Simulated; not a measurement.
# BH₂− (singlet): wave-function methods side by side at distance B1–H2 = 2.307 Å, aug-cc-pVDZ

How much of the correlation energy of BH₂− (singlet) does each wave-function method recover here?

The runs use an electronic-structure code, Gaussian basis; aug-cc-pVDZ, core rule «outside noble gas», up to 1 orbitals frozen.

To be run: UHF; CCSD(T) on RHF; CCSD(T) on UHF; BCCD(T) on RHF; CISD; CCSDT(Q) on RHF; CCSDT(Q) on UHF; CCSDTQ on RHF; CASSCF and MRCISD+Q, 2 electrons in 2 orbitals; CASSCF and NEVPT2, 2 electrons in 2 orbitals; CASSCF and MRCISD+Q, 6 electrons in 6 orbitals; CASSCF and NEVPT2, 6 electrons in 6 orbitals; Full CI.

## Step 1: The system

The geometry derives from a PBE0/def2-TZVPD stationary point (not a proven minimum). One bond is set to the value named and the two fragments are kept rigid.

3 atoms, charge -1, spin multiplicity 1.

Atoms are counted from 1 here; the program's logs count them from 0.

Bond lengths: B1–H3 1.247 Å.

As a file:

```xyz
3
charge -1, multiplicity 1
B     0.00000   -0.17579    0.06472
H     0.00000    1.27632   -1.72794
H     0.00000    0.60919    1.03379
```

In the tables R marks a restricted determinant and U an unrestricted one; 'pair' is the active space of 2 electrons in 2 orbitals; 'valence' is the active space of 6 electrons in 6 orbitals; energies count from the table's Hartree-Fock row.

## Step 2: UHF

Contents of in.yaml:

```yaml
crystal:
  periodic: [false, false, false]
  atoms:
    - {symbol: B, position_ang: [0.000000, -0.175791, 0.064717]}
    - {symbol: H, position_ang: [0.000000, 1.276319, -1.727941]}
    - {symbol: H, position_ang: [0.000000, 0.609191, 1.033793]}
basis:
  gaussian: {orbitals: aug-cc-pVDZ}
total_charge: -1
magnetization: {spin_polarized: true, initial_magnetization: 0}
hamiltonian: {xc: hf}
output: {orbitals: {seedname: orbitals}}
```

The run is started by

```bash
dft run in.yaml --threads 1 --pin off --events-out ev --progress --plain --max-ram 4096MiB --backend cpu
```

Standard output:

```text
Functional definition: HF
  name "HF"
  cite "Fock, Z. Phys. 61, 126 (1930) doi:10.1007/BF01340294"
  parent pbe
  exchange = exact_x
  correlation = 0
422 factors; their error is unknown
mean field evaluation 1: about -696.2876 eV, gradient 9.8e0 eV
mean field evaluation 2: about -697.6425 eV, gradient 3.2e0 eV
mean field evaluation 4: about -697.8171 eV, gradient 3.1e-1 eV
mean field evaluation 8: about -697.8220 eV, gradient 9.5e-2 eV
mean field evaluation 16: about -697.9180 eV, gradient 1.6e0 eV
mean field evaluation 32: about -697.8223 eV, gradient 6.8e-2 eV
mean field evaluation 64: about -697.3664 eV, gradient 2.7e0 eV
mean field evaluation 96: about -698.0376 eV, gradient 9.5e-2 eV
mean field evaluation 128: about -698.0259 eV, gradient 3.6e-1 eV
mean field evaluation 160: about -697.2688 eV, gradient 1.3e0 eV
mean field -698.04232414 eV, -25.6525822619 hartree, gradient 6.2e-6 eV, S^2 0.556766; 6 other end points of the search recorded, 0 dependent functions left out
reference -698.04232414 eV, -25.6525822619 hartree; 4, 4 occupied and 37, 37 virtual orbitals, 422 factors
Total energy: -698.04232414 eV, -25.6525822619 hartree
```

Run time: 0.3 s. Hardware: 1 thread of AMD EPYC 7R13, shared host.

From the report: ⟨S²⟩ of the determinant 0.557 (pure singlet: 0.00). The determinant is far from a pure spin state, so its energy mixes those of several spin states (harmless only where they are near-degenerate, as at dissociation).

The unrestricted solution breaks the spin symmetry, so the restricted determinant is unstable here.

## Step 3: CCSD(T) on RHF

in.yaml: that of step 2 with these lines changed.

```diff
@@ -9,4 +9,3 @@
 total_charge: -1
-magnetization: {spin_polarized: true, initial_magnetization: 0}
-hamiltonian: {xc: hf}
-output: {orbitals: {seedname: orbitals}}
+magnetization: {spin_polarized: false}
+correlation: {method: ccsd_t, electrons: outside_noble_gas}
```

Launched as before.

Standard output, cut to the lines that bear on the results:

```text
Functional definition: HF
  name "HF"
  cite "Fock, Z. Phys. 61, 126 (1930) doi:10.1007/BF01340294"
  parent pbe
[...]
398 factors; integrals over basis functions are off by at most 5.8e-4 eV
[...]
mean field -697.82216974 eV, -25.6444917372 hartree, gradient 2.6e-6 eV, S^2 0.000000; 3 other end points of the search recorded, 0 dependent functions left out; unrestricted orbitals would lower it
1 core orbitals not correlated: weight in the atoms' cores, before any rotation towards them, 1.000 or more for the frozen orbitals, at most 0.000 for the correlated occupied ones
reference -697.82216974 eV, -25.6444917372 hartree; 3, 3 occupied and 37, 37 virtual orbitals, 398 factors
second order -2.69727042 eV of doubles, -0.00000000 eV of singles
cycle   1  -3.28653147 eV  change   -5.9e-1 eV  update   8.6e-2
[...]
cycle  13  -3.64598395 eV  change   -1.8e-6 eV  update   3.4e-6
perturbative correction -0.12800936 eV, -0.0047042572 hartree
Total energy: -701.59616306 eV, -25.7831834334 hartree
```

Wall time 0.39 s (1 thread of AMD EPYC 7R13, shared host).

From the report: correlation -3.7740 eV; T1 0.031; largest double amplitude 0.12.

## Step 4: CCSD(T) on UHF

in.yaml: that of step 3 with these lines changed.

```diff
@@ -9,3 +9,3 @@
 total_charge: -1
-magnetization: {spin_polarized: false}
+magnetization: {spin_polarized: true, initial_magnetization: 0}
 correlation: {method: ccsd_t, electrons: outside_noble_gas}
```

Same command.

Standard output, cut to the lines that bear on the results:

```text
Functional definition: HF
  name "HF"
  cite "Fock, Z. Phys. 61, 126 (1930) doi:10.1007/BF01340294"
  parent pbe
[...]
398 factors; integrals over basis functions are off by at most 5.8e-4 eV
[...]
mean field -698.04232742 eV, -25.6525823827 hartree, gradient 2.4e-6 eV, S^2 0.556769; 13 other end points of the search recorded, 0 dependent functions left out
determinant -698.04232742 eV, -25.6525823827 hartree, with singles and doubles -701.36425691 eV, -25.7746610396 hartree
determinant -697.29972807 eV, -25.6252923600 hartree, with singles and doubles -700.31865075 eV, -25.7362357221 hartree
determinant -696.61653057 eV, -25.6001853150 hartree, with singles and doubles -699.23702501 eV, -25.6964867093 hartree
determinant -696.01479541 eV, -25.5780719557 hartree, with singles and doubles -698.34557153 eV, -25.6637263982 hartree
determinant -695.56982464 eV, -25.5617195814 hartree, with singles and doubles -697.79069791 eV, -25.6433351687 hartree
determinant -697.82216974 eV, -25.6444917372 hartree, with singles and doubles -701.50364634 eV, -25.7797835068 hartree
1 core orbitals not correlated: weight in the atoms' cores, before any rotation towards them, 1.000 or more for the frozen orbitals, at most 0.000 for the correlated occupied ones
reference -698.04232742 eV, -25.6525823827 hartree; 3, 3 occupied and 37, 37 virtual orbitals, 398 factors
second order -2.36353005 eV of doubles, -0.00000000 eV of singles
cycle   1  -3.29583637 eV  change   -1.0e-1 eV  update   3.2e-2
[...]
cycle  17  -3.41176311 eV  change   -6.5e-7 eV  update   6.2e-6
perturbative correction -0.12946528 eV, -0.0047577612 hartree
Total energy: -701.58355581 eV, -25.7827201258 hartree
```

It took 1.7 s on 1 thread of AMD EPYC 7R13, shared host.

From the report: ⟨S²⟩ of the determinant 0.557 (pure singlet: 0.00); correlation -3.5412 eV; T1 0.131; largest double amplitude 0.12. The determinant is far from a pure spin state, so its energy mixes those of several spin states (harmless only where they are near-degenerate, as at dissociation).

## Step 5: BCCD(T) on RHF

in.yaml: that of step 4 with these lines changed.

```diff
@@ -9,3 +9,3 @@
 total_charge: -1
-magnetization: {spin_polarized: true, initial_magnetization: 0}
-correlation: {method: ccsd_t, electrons: outside_noble_gas}
+magnetization: {spin_polarized: false}
+correlation: {method: bccd_t, electrons: outside_noble_gas}
```

Launched as before.

Standard output, cut to the lines that bear on the results:

```text
Functional definition: HF
  name "HF"
  cite "Fock, Z. Phys. 61, 126 (1930) doi:10.1007/BF01340294"
  parent pbe
[...]
398 factors; integrals over basis functions are off by at most 5.8e-4 eV
[...]
mean field -697.82216974 eV, -25.6444917372 hartree, gradient 2.6e-6 eV, S^2 0.000000; 3 other end points of the search recorded, 0 dependent functions left out; unrestricted orbitals would lower it
1 core orbitals not correlated: weight in the atoms' cores, before any rotation towards them, 1.000 or more for the frozen orbitals, at most 0.000 for the correlated occupied ones
reference -697.82216974 eV, -25.6444917372 hartree; 3, 3 occupied and 37, 37 virtual orbitals, 398 factors
second order -2.69727042 eV of doubles, -0.00000000 eV of singles
cycle   1  -3.30024356 eV  change   -6.0e-1 eV  update   8.6e-2
[...]
cycle  14  -3.63498854 eV  change    2.5e-6 eV  update   2.2e-6
perturbative correction -0.13861565 eV, -0.0050940310 hartree
Total energy: -701.59577393 eV, -25.7831691333 hartree
```

Run time: 0.45 s. Hardware: 1 thread of AMD EPYC 7R13, shared host.

From the report: correlation -3.7736 eV; largest double amplitude 0.12.

## Step 6: CISD

in.yaml: that of step 5 with these lines changed.

```diff
@@ -9,3 +9,2 @@
 total_charge: -1
-magnetization: {spin_polarized: false}
-correlation: {method: bccd_t, electrons: outside_noble_gas}
+correlation: {active_space: {ras: {orbitals: [3, 0, 37], electrons: 6, max_holes: 2, max_particles: 2}, fixed_orbitals: true}}
```

The command is unchanged.

Standard output:

```text
Functional definition: HF
  name "HF"
  cite "Fock, Z. Phys. 61, 126 (1930) doi:10.1007/BF01340294"
  parent pbe
  exchange = exact_x
  correlation = 0
398 factors; integrals over basis functions are off by at most 5.8e-4 eV
mean field evaluation 1: about -696.2915 eV, gradient 1.4e1 eV
mean field evaluation 2: about -696.2913 eV, gradient 1.4e1 eV
mean field evaluation 4: about -697.7756 eV, gradient 1.6e0 eV
mean field evaluation 8: about -697.8222 eV, gradient 1.2e-3 eV
mean field evaluation 16: about -693.1642 eV, gradient 3.5e-5 eV
mean field -697.82216974 eV, -25.6444917372 hartree, gradient 2.6e-6 eV, S^2 0.000000; 3 other end points of the search recorded, 0 dependent functions left out
reference -697.82216974 eV, -25.6444917372 hartree; 4, 4 occupied and 37, 37 virtual orbitals, 398 factors
state -701.24677641 eV, -25.7703437109 hartree
Total energy: -701.24677641 eV, -25.7703437109 hartree
```

Wall time 0.42 s (1 thread of AMD EPYC 7R13, shared host).

From the report: 9,610 determinants.

## Step 7: CCSDT(Q) on RHF

in.yaml: that of step 6 with these lines changed.

```diff
@@ -9,2 +9,3 @@
 total_charge: -1
-correlation: {active_space: {ras: {orbitals: [3, 0, 37], electrons: 6, max_holes: 2, max_particles: 2}, fixed_orbitals: true}}
+magnetization: {spin_polarized: false}
+correlation: {method: ccsdt_q, electrons: outside_noble_gas}
```

The command is unchanged.

Standard output, cut to the lines that bear on the results:

```text
Functional definition: HF
  name "HF"
  cite "Fock, Z. Phys. 61, 126 (1930) doi:10.1007/BF01340294"
  parent pbe
[...]
679 factors; integrals over basis functions are off by at most 1.5e-7 eV
[...]
mean field -697.82216974 eV, -25.6444917371 hartree, gradient 2.5e-6 eV, S^2 0.000000; 3 other end points of the search recorded, 0 dependent functions left out; unrestricted orbitals would lower it
1 core orbitals not correlated: weight in the atoms' cores, before any rotation towards them, 1.000 or more for the frozen orbitals, at most 0.000 for the correlated occupied ones
reference -697.82216974 eV, -25.6444917371 hartree; 3, 3 occupied and 37, 37 virtual orbitals, 679 factors
second order -2.69727927 eV of doubles, -0.00000000 eV of singles
cycle   1  -3.28652791 eV  change   -5.9e-1 eV  update   9.2e-2
[...]
cycle  20  -3.81171339 eV  change   -6.8e-7 eV  update   2.6e-7
perturbative correction -0.00617310 eV, -0.0002268572 hartree
Total energy: -701.64005623 eV, -25.7847964776 hartree
```

Wall time 2 s (1 thread of AMD EPYC 7R13, shared host).

From the report: correlation -3.8179 eV; T1 0.034; largest double amplitude 0.14.

## Step 8: CCSDT(Q) on UHF

in.yaml: that of step 7 with these lines changed.

```diff
@@ -9,3 +9,3 @@
 total_charge: -1
-magnetization: {spin_polarized: false}
+magnetization: {spin_polarized: true, initial_magnetization: 0}
 correlation: {method: ccsdt_q, electrons: outside_noble_gas}
```

Same command.

Standard output, cut to the lines that bear on the results:

```text
Functional definition: HF
  name "HF"
  cite "Fock, Z. Phys. 61, 126 (1930) doi:10.1007/BF01340294"
  parent pbe
[...]
679 factors; integrals over basis functions are off by at most 1.5e-7 eV
[...]
mean field -698.04232789 eV, -25.6525823999 hartree, gradient 1.1e-6 eV, S^2 0.556769; 14 other end points of the search recorded, 0 dependent functions left out
determinant -698.04232789 eV, -25.6525823999 hartree, with singles and doubles -701.36425715 eV, -25.7746610484 hartree
determinant -697.29972887 eV, -25.6252923891 hartree, with singles and doubles -700.31865014 eV, -25.7362356997 hartree
determinant -696.61653016 eV, -25.6001852996 hartree, with singles and doubles -699.23705081 eV, -25.6964876573 hartree
determinant -696.01479530 eV, -25.5780719515 hartree, with singles and doubles -698.34557258 eV, -25.6637264366 hartree
determinant -695.56982561 eV, -25.5617196172 hartree, with singles and doubles -697.79069747 eV, -25.6433351523 hartree
determinant -697.82216974 eV, -25.6444917371 hartree, with singles and doubles -701.50364741 eV, -25.7797835461 hartree
1 core orbitals not correlated: weight in the atoms' cores, before any rotation towards them, 1.000 or more for the frozen orbitals, at most 0.000 for the correlated occupied ones
reference -698.04232789 eV, -25.6525823999 hartree; 3, 3 occupied and 37, 37 virtual orbitals, 679 factors
second order -2.36353703 eV of doubles, -0.00000000 eV of singles
cycle   1  -2.89449243 eV  change   -5.3e-1 eV  update   8.7e-2
[...]
cycle  30  -3.59011387 eV  change    1.5e-7 eV  update   3.1e-7
perturbative correction -0.00826087 eV, -0.0003035813 hartree
Total energy: -701.64070263 eV, -25.7848202326 hartree
```

Run time: 14 s. Hardware: 1 thread of AMD EPYC 7R13, shared host.

From the report: ⟨S²⟩ of the determinant 0.557 (pure singlet: 0.00); correlation -3.5984 eV; T1 0.151; largest double amplitude 0.14. The determinant is far from a pure spin state, so its energy mixes those of several spin states (harmless only where they are near-degenerate, as at dissociation).

## Step 9: CCSDTQ on RHF

in.yaml: that of step 8 with these lines changed.

```diff
@@ -9,3 +9,3 @@
 total_charge: -1
-magnetization: {spin_polarized: true, initial_magnetization: 0}
-correlation: {method: ccsdt_q, electrons: outside_noble_gas}
+magnetization: {spin_polarized: false}
+correlation: {method: ccsdtq, electrons: outside_noble_gas}
```

The run is started by

```bash
dft run in.yaml --threads 2 --pin off --events-out ev --progress --plain --max-ram 24576MiB --backend cuda --devices 0, --max-vram 18GiB
```

Standard output, cut to the lines that bear on the results:

```text
Functional definition: HF
  name "HF"
  cite "Fock, Z. Phys. 61, 126 (1930) doi:10.1007/BF01340294"
  parent pbe
[...]
679 factors; integrals over basis functions are off by at most 1.5e-7 eV
[...]
mean field -697.82216974 eV, -25.6444917371 hartree, gradient 2.5e-6 eV, S^2 0.000000; 3 other end points of the search recorded, 0 dependent functions left out; unrestricted orbitals would lower it
1 core orbitals not correlated: weight in the atoms' cores, before any rotation towards them, 1.000 or more for the frozen orbitals, at most 0.000 for the correlated occupied ones
reference -697.82216974 eV, -25.6444917371 hartree; 3, 3 occupied and 37, 37 virtual orbitals, 679 factors
second order -2.69727927 eV of doubles, -0.00000000 eV of singles
cycle   1  -3.28652963 eV  change   -5.9e-1 eV  update   9.2e-2
[...]
cycle  21  -3.81867103 eV  change   -3.3e-8 eV  update   2.5e-7
Total energy: -701.64084077 eV, -25.7848253092 hartree
```

Run time: 9.5 s. Hardware: 1 × H100 (card shared with other runs) with 2 threads of AMD EPYC 7R13, shared host; peak host memory 0.81 GiB.

From the report: correlation -3.8187 eV; T1 0.034; largest double amplitude 0.14.

## Step 10: CASSCF and MRCISD+Q, 2 electrons in 2 orbitals

in.yaml: that of step 9 with these lines changed.

```diff
@@ -9,3 +9,2 @@
 total_charge: -1
-magnetization: {spin_polarized: false}
-correlation: {method: ccsdtq, electrons: outside_noble_gas}
+correlation: {method: fic_mrcisd_q, electrons: outside_noble_gas, active_space: {window: {electrons: 2, orbitals: 2}}}
```

The run is started by

```bash
dft run in.yaml --threads 1 --pin off --events-out ev --progress --plain --max-ram 4096MiB --backend cpu
```

Standard output, cut to the lines that bear on the results:

```text
Functional definition: HF
  name "HF"
  cite "Fock, Z. Phys. 61, 126 (1930) doi:10.1007/BF01340294"
  parent pbe
[...]
398 factors; integrals over basis functions are off by at most 5.8e-4 eV
[...]
mean field -697.82216974 eV, -25.6444917372 hartree, gradient 2.6e-6 eV, S^2 0.000000; 3 other end points of the search recorded, 0 dependent functions left out; unrestricted orbitals would lower it
reference -697.82216974 eV, -25.6444917372 hartree; 4, 4 occupied and 37, 37 virtual orbitals, 398 factors
state -698.47963555 eV, -25.6686531599 hartree
contracted CI cycle   1: correlation 0.00000000 eV, 0.0000000000 hartree, residual 1.15e1 eV
contracted CI cycle   2: correlation -2.77240589 eV, -0.1018840374 hartree, residual 2.14e0 eV
contracted CI cycle   3: correlation -2.89484223 eV, -0.1063834898 hartree, residual 7.71e-1 eV
contracted CI cycle   4: correlation -2.91245823 eV, -0.1070308657 hartree, residual 3.39e-1 eV
contracted CI cycle   5: correlation -2.91563873 eV, -0.1071477470 hartree, residual 1.43e-1 eV
contracted CI cycle   6: correlation -2.91628568 eV, -0.1071715219 hartree, residual 7.12e-2 eV
contracted CI cycle   7: correlation -2.91644393 eV, -0.1071773375 hartree, residual 3.34e-2 eV
contracted CI cycle   8: correlation -2.91647841 eV, -0.1071786049 hartree, residual 1.49e-2 eV
contracted CI cycle   9: correlation -2.91648448 eV, -0.1071788279 hartree, residual 5.74e-3 eV
contracted CI cycle  10: correlation -2.91648547 eV, -0.1071788641 hartree, residual 2.43e-3 eV
contracted CI cycle  11: correlation -2.91648564 eV, -0.1071788703 hartree, residual 1.07e-3 eV
state -698.47963555 eV, -25.6686531599 hartree; corrected -701.67332560 eV, -25.7860191044 hartree
Total energy: -701.67332560 eV, -25.7860191044 hartree
```

It took 0.42 s on 1 thread of AMD EPYC 7R13, shared host.

From the report: 4 determinants; active occupations 1.91, 0.09.

## Step 11: CASSCF and NEVPT2, 2 electrons in 2 orbitals

in.yaml: that of step 10 with these lines changed.

```diff
@@ -9,2 +9,2 @@
 total_charge: -1
-correlation: {method: fic_mrcisd_q, electrons: outside_noble_gas, active_space: {window: {electrons: 2, orbitals: 2}}}
+correlation: {method: sc_nevpt2, electrons: outside_noble_gas, active_space: {window: {electrons: 2, orbitals: 2}}}
```

Same command.

Standard output:

```text
Functional definition: HF
  name "HF"
  cite "Fock, Z. Phys. 61, 126 (1930) doi:10.1007/BF01340294"
  parent pbe
  exchange = exact_x
  correlation = 0
398 factors; integrals over basis functions are off by at most 5.8e-4 eV
mean field evaluation 1: about -696.2915 eV, gradient 1.4e1 eV
mean field evaluation 2: about -696.2913 eV, gradient 1.4e1 eV
mean field evaluation 4: about -697.7756 eV, gradient 1.6e0 eV
mean field evaluation 8: about -697.8222 eV, gradient 1.2e-3 eV
mean field evaluation 16: about -693.1642 eV, gradient 3.5e-5 eV
mean field -697.82216974 eV, -25.6444917372 hartree, gradient 2.6e-6 eV, S^2 0.000000; 3 other end points of the search recorded, 0 dependent functions left out; unrestricted orbitals would lower it
reference -697.82216974 eV, -25.6444917372 hartree; 4, 4 occupied and 37, 37 virtual orbitals, 398 factors
state -698.47963555 eV, -25.6686531599 hartree
state -698.47963555 eV, -25.6686531599 hartree; corrected -700.70476795 eV, -25.7504252675 hartree
Total energy: -700.70476795 eV, -25.7504252675 hartree
```

Run time: 0.27 s. Hardware: 1 thread of AMD EPYC 7R13, shared host.

From the report: 4 determinants; active occupations 1.91, 0.09.

## Step 12: CASSCF and MRCISD+Q, 6 electrons in 6 orbitals

in.yaml: that of step 11 with these lines changed.

```diff
@@ -9,2 +9,2 @@
 total_charge: -1
-correlation: {method: sc_nevpt2, electrons: outside_noble_gas, active_space: {window: {electrons: 2, orbitals: 2}}}
+correlation: {method: fic_mrcisd_q, electrons: outside_noble_gas, active_space: {window: {electrons: 6, orbitals: 6}, shells: [{species: B, l: s, shell: 2}, {species: B, l: p, shell: 2}, {species: H, l: s, shell: 1}]}}
```

The command is unchanged.

Standard output, cut to the lines that bear on the results:

```text
Functional definition: HF
  name "HF"
  cite "Fock, Z. Phys. 61, 126 (1930) doi:10.1007/BF01340294"
  parent pbe
[...]
679 factors; integrals over basis functions are off by at most 1.5e-7 eV
[...]
mean field -697.82216974 eV, -25.6444917371 hartree, gradient 2.5e-6 eV, S^2 0.000000; 3 other end points of the search recorded, 0 dependent functions left out; unrestricted orbitals would lower it
reference -697.82216974 eV, -25.6444917371 hartree; 4, 4 occupied and 37, 37 virtual orbitals, 679 factors
state -699.44497865 eV, -25.7041288646 hartree
contracted CI cycle   1: correlation 0.00000000 eV, 0.0000000000 hartree, residual 9.81e0 eV
contracted CI cycle   2: correlation -1.90905532 eV, -0.0701564891 hartree, residual 2.57e0 eV
contracted CI cycle   3: correlation -2.04515537 eV, -0.0751580736 hartree, residual 7.22e-1 eV
contracted CI cycle   4: correlation -2.05804340 eV, -0.0756316998 hartree, residual 2.64e-1 eV
contracted CI cycle   5: correlation -2.05979483 eV, -0.0756960640 hartree, residual 1.06e-1 eV
contracted CI cycle   6: correlation -2.06008344 eV, -0.0757066700 hartree, residual 4.21e-2 eV
contracted CI cycle   7: correlation -2.06012893 eV, -0.0757083419 hartree, residual 1.66e-2 eV
contracted CI cycle   8: correlation -2.06013566 eV, -0.0757085891 hartree, residual 5.88e-3 eV
contracted CI cycle   9: correlation -2.06013654 eV, -0.0757086215 hartree, residual 2.27e-3 eV
contracted CI cycle  10: correlation -2.06013666 eV, -0.0757086260 hartree, residual 8.22e-4 eV
state -699.44497865 eV, -25.7041288646 hartree; corrected -701.63343851 eV, -25.7845532808 hartree
Total energy: -701.63343851 eV, -25.7845532808 hartree
Checks for a lower state left out: starts, orbital_swaps
```

It took 0.78 s on 1 thread of AMD EPYC 7R13, shared host.

From the report: 200 determinants; active occupations 1.98, 1.92, 1.89, 0.10, 0.09, 0.02.

[end of part 1 of 2]
